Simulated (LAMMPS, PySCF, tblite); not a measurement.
Rock-salt LiCl, cohesive energy

Reference value: 3.59 eV/atom (measured, static lattice: zero-point vibration energy added; as tabulated in Mejia-Rodriguez and Trickey (2018), arXiv:1807.09216).

```
level (code)          value (eV/atom)  cell (Å³/atom)
--------------------  ---------------  --------------
EIM (LAMMPS)                     3.58           16.91
GFN2-xTB (tblite)                3.94           16.36
Hartree–Fock (PySCF)              ___           18.03
CCSD(T) (PySCF)            3.66 ± 0.1           16.20
```

Task: Complete the blanks.

Result: 
- Hartree–Fock (PySCF), value (eV/atom): 2.77 ± 0.05

Errors against the reference: EIM -0.01 eV/atom, GFN2-xTB +0.35 eV/atom, Hartree–Fock -0.82 eV/atom, CCSD(T) +0.07 eV/atom.

Leaving aside EIM (such potentials are often fitted to it), GFN2-xTB (doubt noted below): Closest of the ranked levels: CCSD(T) (+0.07 eV/atom). Farthest off among them: Hartree–Fock (-0.82 eV/atom). Of the ranked levels only CCSD(T) lands within 0.5 eV/atom.

A ± on a computed value is a rough bar: the spread of its extrapolation, a floor set from checks against published values, or a statistical error. GFN2-xTB: the free atoms are run in the same model without spin. GFN2-xTB: the method was fitted mainly to molecules. GFN2-xTB: the run uses a supercell at the zone centre in place of a k mesh. Each level is taken at its own relaxed cell.

Empirical potentials (EIM) are fitted to chosen data: where that held the value shown, agreement is built in, and what lay outside the fit can be far off.

Differences are worked out from the printed values.
